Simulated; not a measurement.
**Enthalpy of formation of some carbides**

Method: PBE-D4 (unnamed code, PAW). References are measured values at room or unstated temperature, uncorrected unless marked, so that the deviations hold thermal and zero-point effects besides the level's error.

Values in eV/atom.

```tsv
solid	reference	PBE-D4	deviation (eV/atom)
rock-salt HfC	-1.171	-0.985	+0.186
rock-salt NbC	-0.733	-0.631	+0.102
rock-salt TiC	-0.956	-0.928	+0.028
Al4C3 (R-3m, No. 166)	-0.319	-0.118	+0.201
rock-salt ZrC	-1.019	-0.925	+0.094
hexagonal WC	-0.210	-0.192	+0.018
rock-salt TaC	-0.747	-0.653	+0.094
```

Over these 7 solids the mean deviation is +0.103 eV/atom, the mean absolute deviation 0.103 eV/atom (median 0.094 eV/atom), and the worst case Al4C3 (R-3m, No. 166) at +0.201 eV/atom; the value is above the reference in 7 of 7 cases.

Spin–orbit coupling is left out, also for the solids with elements from indium on (rock-salt HfC, hexagonal WC, rock-salt TaC); its size isn't shown.

Formation is from the elements' reference phases, gases as molecules.

Differences are worked out from the printed values.

The solid named is at each level's own relaxed cell; a reference phase can be a single point on another level's cell. The unnamed code's density-functional and Hartree–Fock values are scalar-relativistic unless marked +SOC, with PAW data made under PBE.

Run without spin polarisation: rock-salt HfC, rock-salt NbC, Al4C3, hexagonal WC, rock-salt TaC.

Not in this set, of the carbides with a reference value in our tables and a result at some level: 14 for a reference of another kind, counted apart; 7 for no value at PBE-D4 (not run, a failed fit, an unstable or unbound cell, or a value held back for tests); 1 for sources at odds. These can be a level's best or worst cases. At least 3 more with a reference value are held back for tests. Solids without a released value at any level aren't counted. Sums of energies from LAMMPS, tight-binding programs and other DFT programs aren't taken. Layered and molecular crystals are counted apart.

References as tabulated in Wang et al. (2021), doi:10.1038/s41598-021-94550-5.
